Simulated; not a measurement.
Q: CdSe (zinc blende, space group No. 216) is relaxed with DFT-PBEsol with PAW potentials. What lattice parameters of the conventional cell result?

A: a = 6.082 Å.

Q: Is it a metal or does it have a gap at this level?

A: A gap of 0.48 eV, direct.

Measured, for comparison: gap (eV) 1.77 [0 K or low temperature; as given in arXiv:1206.3780] against 0.48; a (Å) 6.077 [room temperature; as given in arXiv:1206.3780] against 6.082. The calculation is for a static lattice.

Space group F-43m (zinc blende). Symmetry was held in the PBEsol relaxation. Spin–orbit coupling is left out.

Potentials: the later of the program's two PAW sets.
